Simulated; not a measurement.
# Al₂ (triplet): from Hartree-Fock to the top rungs at distance Al1–Al2 = 4.007 Å, cc-pVTZ, part 2 of 2

Gaussian basis; cc-pVTZ, core rule «outside noble gas», up to 10 orbitals frozen.

**11. CASSCF and MRCISD+Q, 6 electrons in 8 orbitals**

The input, in.yaml:

```yaml
crystal:
  periodic: [false, false, false]
  atoms:
    - {symbol: Al, position_ang: [0.000000, 0.000000, 0.000000]}
    - {symbol: Al, position_ang: [0.000000, 0.000000, 4.007000]}
basis:
  gaussian: {orbitals: cc-pVTZ}
magnetization: {spin_polarized: false, initial_magnetization: 2}
correlation: {method: fic_mrcisd_q, electrons: outside_noble_gas, active_space: {window: {electrons: 6, orbitals: 8}, shells: [{species: Al, l: s, shell: 3}, {species: Al, l: p, shell: 3}]}}
```

Command:

```bash
$ dft run in.yaml --threads 2 --pin off --events-out ev --progress --plain --max-ram 24576MiB --backend cuda --devices 0, --max-vram 18GiB
```

Log, shortened:

```text
Functional definition: HF
  name "HF"
  cite "Fock, Z. Phys. 61, 126 (1930) doi:10.1007/BF01340294"
  parent pbe
[...]
726 factors; integrals over basis functions are off by at most 1.7e-7 eV
[...]
mean field -13163.69574451 eV, -483.7568959375 hartree, gradient 3.7e-6 eV, S^2 2.000000; 21 other end points of the search recorded, 0 dependent functions left out
reference -13163.69574451 eV, -483.7568959375 hartree; 14, 12 occupied and 54, 56 virtual orbitals, 726 factors
state -13165.12697089 eV, -483.8094925365 hartree
contracted CI cycle   1: correlation 0.00000000 eV, 0.0000000000 hartree, residual 7.37e0 eV
contracted CI cycle   2: correlation -1.73090211 eV, -0.0636094792 hartree, residual 1.81e0 eV
contracted CI cycle   3: correlation -1.82747376 eV, -0.0671584221 hartree, residual 4.72e-1 eV
contracted CI cycle   4: correlation -1.83326291 eV, -0.0673711695 hartree, residual 1.16e-1 eV
contracted CI cycle   5: correlation -1.83361476 eV, -0.0673840996 hartree, residual 3.10e-2 eV
contracted CI cycle   6: correlation -1.83364061 eV, -0.0673850494 hartree, residual 9.08e-3 eV
contracted CI cycle   7: correlation -1.83364273 eV, -0.0673851274 hartree, residual 2.43e-3 eV
contracted CI cycle   8: correlation -1.83364288 eV, -0.0673851328 hartree, residual 6.86e-4 eV
state -13165.12697089 eV, -483.8094925365 hartree; corrected -13167.10824545 eV, -483.8823030336 hartree
Total energy: -13167.10824545 eV, -483.8823030336 hartree
Checks for a lower state left out: starts, orbital_swaps
```

It took 9 s on 1 × H100 (card shared with other runs) with 2 threads of AMD EPYC 7R13, shared host; peak host memory 0.82 GiB.

From the report: 392 determinants; active occupations 1.93, 1.91, 0.90, 0.90, 0.13, 0.13, 0.05, 0.05.

**12. CASSCF and NEVPT2, 6 electrons in 8 orbitals**

The input, in.yaml:

```yaml
crystal:
  periodic: [false, false, false]
  atoms:
    - {symbol: Al, position_ang: [0.000000, 0.000000, 0.000000]}
    - {symbol: Al, position_ang: [0.000000, 0.000000, 4.007000]}
basis:
  gaussian: {orbitals: cc-pVTZ}
magnetization: {spin_polarized: false, initial_magnetization: 2}
correlation: {method: sc_nevpt2, electrons: outside_noble_gas, active_space: {window: {electrons: 6, orbitals: 8}, shells: [{species: Al, l: s, shell: 3}, {species: Al, l: p, shell: 3}]}}
```

Command:

```bash
$ dft run in.yaml --threads 1 --pin off --events-out ev --progress --plain --max-ram 4096MiB --backend cpu
```

Log, shortened:

```text
Functional definition: HF
  name "HF"
  cite "Fock, Z. Phys. 61, 126 (1930) doi:10.1007/BF01340294"
  parent pbe
[...]
726 factors; integrals over basis functions are off by at most 1.7e-7 eV
[...]
mean field -13163.69574451 eV, -483.7568959375 hartree, gradient 2.8e-6 eV, S^2 2.000000; 21 other end points of the search recorded, 0 dependent functions left out
reference -13163.69574451 eV, -483.7568959375 hartree; 14, 12 occupied and 54, 56 virtual orbitals, 726 factors
state -13165.12697089 eV, -483.8094925365 hartree
state -13165.12697089 eV, -483.8094925365 hartree; corrected -13166.59097641 eV, -483.8632937473 hartree
Total energy: -13166.59097641 eV, -483.8632937473 hartree
Checks for a lower state left out: starts, orbital_swaps
```

Wall time 8 s (1 thread of AMD EPYC 7R13, shared host).

From the report: 392 determinants; active occupations 1.93, 1.91, 0.90, 0.90, 0.13, 0.13, 0.05, 0.05.

**13. Full CI**

The input, in.yaml:

```yaml
crystal:
  periodic: [false, false, false]
  atoms:
    - {symbol: Al, position_ang: [0.000000, 0.000000, 0.000000]}
    - {symbol: Al, position_ang: [0.000000, 0.000000, 4.007000]}
basis:
  gaussian: {orbitals: cc-pVTZ}
magnetization: {spin_polarized: false, initial_magnetization: 2}
correlation: {method: fci, electrons: outside_noble_gas}
```

Command:

```bash
$ dft run in.yaml --threads 2 --pin off --events-out ev --progress --plain --max-ram 24576MiB --backend cuda --devices 0, --max-vram 18GiB
```

Log, shortened:

```text
Functional definition: HF
  name "HF"
  cite "Fock, Z. Phys. 61, 126 (1930) doi:10.1007/BF01340294"
  parent pbe
[...]
726 factors; integrals over basis functions are off by at most 1.7e-7 eV
[...]
mean field -13163.69574451 eV, -483.7568959375 hartree, gradient 3.7e-6 eV, S^2 2.000000; 21 other end points of the search recorded, 0 dependent functions left out
[...]
determinant -13163.41450527 eV, -483.7465605860 hartree, with singles and doubles -13166.55324707 eV, -483.8619072196 hartree
determinant -13163.40180214 eV, -483.7460937545 hartree, with singles and doubles -13166.84783543 eV, -483.8727331420 hartree
determinant -13162.97581431 eV, -483.7304389903 hartree, with singles and doubles -13166.07516737 eV, -483.8443381145 hartree
determinant -13163.41450527 eV, -483.7465605860 hartree, with singles and doubles -13166.45578320 eV, -483.8583254884 hartree
determinant -13163.40180214 eV, -483.7460937545 hartree, with singles and doubles -13166.75019752 eV, -483.8691450150 hartree
determinant -13163.41450527 eV, -483.7465605860 hartree, with singles and doubles -13166.45568568 eV, -483.8583219044 hartree
determinant -13163.40180214 eV, -483.7460937545 hartree, with singles and doubles -13166.74887137 eV, -483.8690962798 hartree
10 core orbitals not correlated: weight in the atoms' cores, before any rotation towards them, 1.000 or more for the frozen orbitals, at most 0.000 for the correlated occupied ones
reference -13163.41450527 eV, -483.7465605860 hartree; 4, 2 occupied and 54, 56 virtual orbitals, 726 factors
state -13167.08384601 eV, -483.8814063708 hartree
10 core orbitals not correlated: weight in the atoms' cores, before any rotation towards them, 1.000 or more for the frozen orbitals, at most 0.000 for the correlated occupied ones
state -13167.08601995 eV, -483.8814862617 hartree
Total energy: -13167.08601995 eV, -483.8814862617 hartree
```

Wall time 2.1 min (1 × H100 (card shared with other runs) with 2 threads of AMD EPYC 7R13, shared host); peak host memory 1.1 GiB.

From the report: 119,011,200 determinants, symmetry B3u.

**14. How many determinants matter**

Natural occupations of the FCI state about the gap (report; correlated orbitals 1 to 10): 1.891, 1.874, 0.868, 0.864, 0.154, 0.148, 0.047, 0.045, 0.015, 0.014. The count of effectively unpaired electrons, Σ n²(2 − n)², is 2.20; a single determinant of this spin has 2.

**15. Misses and costs**

The yardstick is full CI for this spin, exact in this basis with these frozen cores. Rows without a time come out of other runs: HF, MP2 and CCSD of CCSD(T), CCSDT of CCSDT(Q), CASSCF and MRCISD of the multireference runs.

Differences are taken before rounding.

| method | energy from the lowest ROHF (kJ/mol) | from FCI (kJ/mol) | time |
| --- | --- | --- | --- |
| UHF | -18.6 | +308.5 |  |
| RMP2 | -215.4 | +111.7 |  |
| UMP2 | -219.5 | +107.7 |  |
| CISD | -281.4 | +45.7 | 6 s |
| RCCSD | -294.6 | +32.5 |  |
| UCCSD | -299.9 | +27.2 |  |
| RCCSD(T) | -316.5 | +10.6 | 22 s |
| UCCSD(T) | -311.1 | +16.1 | 25 s |
| BCCD(T) | -316.6 | +10.5 | 26 s |
| RCCSDT | -324.9 | +2.2 |  |
| UCCSDT | -323.1 | +4.1 |  |
| RCCSDT(Q) | -326.8 | +0.3 | 22 s (GPU) |
| UCCSDT(Q) | -326.1 | +1.0 | 53 s (GPU) |
| CASSCF valence | -138.1 | +189.0 |  |
| NEVPT2 valence | -279.3 | +47.8 | 8 s |
| MRCISD valence | -315.0 | +12.1 |  |
| MRCISD+Q valence | -329.3 | -2.1 | 9 s (GPU) |
| FCI | -327.1 | 0 | 2.1 min (GPU) |

Some runs used a GPU and others CPU threads alone; cost is compared among the CPU runs only.

Among the levels timed on like hardware, those that no quicker one beats, quickest first: CISD (6 s, +45.7 kJ/mol); RCCSD(T) (22 s, +10.6 kJ/mol); BCCD(T) (26 s, +10.5 kJ/mol).

Left out of the table: CASSCF pair, NEVPT2 pair, MRCISD pair, MRCISD+Q pair (the active space lost an orbital or holds another state than full CI finds).

Left out of the table: ROHF (another determinant or state than the rows shown).

The program flags RCCSD(T), BCCD(T), RCCSDT(Q) as in doubt (see the logs), so those rows may rest on another solution; read them beside their warnings.

**16. What came out**

The summary covers parts 1 to 2.

```
                         quantity                                                   value
          FCI from the ROHF energy                                              -3.3903 eV
                    RMP2 from FCI                                           +111.7 kJ/mol
                    UMP2 from FCI                                           +107.7 kJ/mol
                   RCCSD from FCI                                            +32.5 kJ/mol
                RCCSD(T) from FCI                                            +10.6 kJ/mol
                UCCSD(T) from FCI                                            +16.1 kJ/mol
               RCCSDT(Q) from FCI                                             +0.3 kJ/mol
               UCCSDT(Q) from FCI                                             +1.0 kJ/mol
          NEVPT2 valence from FCI                                            +47.8 kJ/mol
        MRCISD+Q valence from FCI                                             -2.1 kJ/mol
levels within 1 kcal/mol (43 meV)  RCCSDT, UCCSDT, RCCSDT(Q), UCCSDT(Q), MRCISD+Q valence
                    T1 diagnostic                                                   0.033
   effectively unpaired electrons                                                    2.20
```

In words: RCCSD(T) lands +10.6 kJ/mol from the yardstick (3.2 % of the correlation energy). CCSD(T) misses by +10.6 kJ/mol on the restricted determinant and by +16.1 kJ/mol on the unrestricted one; the two need not hold the same state or core. MRCISD+Q valence falls below full CI: the +Q correction isn't variational, and the cores differ from full CI's. The occupations show some static correlation. Of the multireference levels listed MRCISD+Q valence comes nearest in total energy (-2.1 kJ/mol), which doesn't show that its space is the better one. These misses are within one basis, not against nature; the frozen cores of restricted and unrestricted runs differ, which can shift their rows.

Levels on UHF freeze UHF's core orbitals, full CI those of ROHF, so the U rows can settle a little off it for that reason alone.

With open shells the CI space here admits some triples and quadruples, so it is larger than plain CISD.

BCCD(T) reaches 10.5 kJ/mol from the reference in 26 s; the quickest level in the cost chart, CISD, takes 6 s and misses by 45.7 kJ/mol.
